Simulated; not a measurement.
Question: BaF$_{2}$ (fluorite, Fm-3m) is relaxed with plane-wave PAW PBE. What lattice parameters of the conventional cell result?

Answer: a = 6.246 Å.

Question: Is it a metal or does it have a gap at this level?

Answer: A gap of 6.73 eV, indirect.

Measured, for comparison: gap (eV) 10.50 [temperature not stated; as given in Andrés Aguado, Andrés Ayuela, José M. López et al., Journal of the Physical Society of Japan (1999), arXiv:cond-mat/9901145] against 6.73. The calculation is for a static lattice.

Symmetry was held in the PBE relaxation. Spin–orbit coupling is left out wherever it is not named.

Potentials: the later of the program's two PAW sets.
